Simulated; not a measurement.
According to the unnamed program at the PBE+D3(BJ) level (PAW), Ru in the hcp (Mg type) structure (P6_3/mmc) relaxes to a = 2.698 Å, c = 4.265 Å. Ru has 12 nearest neighbours from 2.64 Å (anticuboctahedral).

Electronic character: metallic (no gap).

An equation-of-state fit gives a bulk modulus of 333 GPa.

Measured, for comparison: V (Å³/atom) 13.45 [static lattice; 0 K; as given in K. Lejaeghere, V. Van Speybroeck, G. Van Oost et al., Critical reviews in solid state and materials sciences (2013), arXiv:1204.2733] against 13.45; B₀ (GPa) 318 [static lattice; 0 K; as given in Vázquez-Parga, Fernández-Martínez, Viñes, J. Chem. Theory Comput. (2023), doi:10.1021/acs.jctc.3c00612] against 333. The calculation is for a static lattice.

Symmetry was held in the PBE+D3(BJ) relaxation. No spin polarisation was allowed. The pairwise dispersion correction was not fitted to metals. Axis ratios of metals converge slowly with the k-mesh, so a and c are less sure than the volume. Spin–orbit coupling is left out wherever it is not named.

Potentials: the later of the program's two PAW sets.
